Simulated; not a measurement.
**Pressure gauges and gaskets: equation-of-state parameters at work**

A comparison from first-principles data. Bulk modulus and its pressure derivative give the pressure that a small compression needs; a soft, simple solid makes a sensitive pressure gauge, a stiff one a good anvil or seat.

The yardstick is MgO. Hydrostatic compression by 5 % of the volume (V₀/V = 1.0526), no change of phase.

### Data

Levels of theory: B₀, B₀′: PBEsol, Birch–Murnaghan fit of energy against volume; volume per atom: PBEsol, relaxed cell.

Working rules: linear estimate = B₀ × compression; P = (B₀/B₀′)[(V₀/V)^B₀′ − 1]; modulus under load = B₀ + B₀′P; relative pressure = P/P_ref.

```
crystal                     B₀ (GPa)  B₀′  V (Å³/atom)  measured B₀ (GPa)  linear estimate (GPa)  Murnaghan pressure (GPa)  modulus there (GPa)  pressure (relative)
--------------------------  --------  ---  -----------  -----------------  ---------------------  ------------------------  -------------------  -------------------
fcc Rh                           295  5.1        13.50                271                     15                     17.28                  383                 1.93
Si (P6₃/mmc, hP4)               93.6  4.2        20.04                  –                    4.7                     5.354                  116                 0.60
YOF (R-3m, hR6)                  139  5.5        12.90                  –                    7.0                     8.232                  184                 0.92
MgO (rock salt), reference       157  4.1         9.36                170                    7.9                     8.957                  194                 1.00
```

Runs started from generated or typed cells of the structure named: fcc Rh; MgO. Not checked to be the ambient phase: YOF (R-3m, hR6). No claim is made that these are known or stable phases: Si (P6₃/mmc, hP4). Spin–orbit coupling is left out unless named.

### Worked example

For YOF (R-3m, hR6), step by step:

- linear estimate: 139 × 5/100 = 7.0 GPa
- P = (139/5.5) × (1.0526^5.5 − 1) = 8.232 GPa
- modulus there: 139 + 5.5 × 8.232 = 184 GPa
- relative pressure: 8.232/8.957 = 0.92

For MgO, step by step:

1. linear estimate: 157 × 5/100 = 7.9 GPa
2. P = (157/4.1) × (1.0526^4.1 − 1) = 8.957 GPa
3. modulus there: 157 + 4.1 × 8.957 = 194 GPa

### Result

Ranking by relative pressure, highest first: fcc Rh (1.93 ± 0.099), MgO (1.00 ± 0.051), YOF (R-3m, hR6) (0.92 ± 0.047), Si (P6₃/mmc, hP4) (0.60 ± 0.031). The ± follows from allowances picked for this note (B₀ 5 %, B₀′ 0.4), carried to first order and added in quadrature, each row's own inputs moving alone; ≈ joins neighbours closer than their two ± added in quadrature.

B₀, computed minus measured: fcc Rh +9 %, MgO −8 %.

### Caveats

B₀′ is the least certain number of such a fit, often by half a unit. Where several phases of a formula are at hand, those over 0.1 eV/atom above the lowest were not drawn (by r²SCAN where it compared them, else by the largest value; a layered or molecular lowest phase counts only with a dispersion term); other phases could lie lower still. Rows are perfect crystals in the structures named, stable or not; films, defects and interfaces will differ. Rows were sampled with a lean to familiar crystals, related or not, whatever their agreement with measurement; tables with many equal figures were not kept. Limits of the draw: no layered crystals, B₀′ of 2 to 8; no unfamiliar magnets, and cubic perovskites only if shown or known to be stable. As a rule kept out of such tables: 4f compounds, open-shell compounds run without a Hubbard term, cells found unstable in the tests at hand, cells close to a higher symmetry, and runs set to a pressure or over 12 % in volume from the crystal's fullest run. A dash marks a value that is not given here.

A measured value of the kinds listed is shown where the reference table holds a checked lead value of that kind for the structure, not marked there as doubtful, approximate or recalled, whatever its agreement with ours; values from the Materials Project, the COD, web pages and sources after 2024 are not used, and direct gaps only where our runs find the gap direct. Sources of the measured entries: fcc Rh B₀ (static lattice; corrected for temperature and zero-point phonon effects), as given in Levämäki et al. 2014, arXiv:1402.3671. MgO B₀ (static lattice; 0 K value with the zero-point phonon effect removed), as given in Mejia-Rodriguez et al. 2018, arXiv:1807.09216.
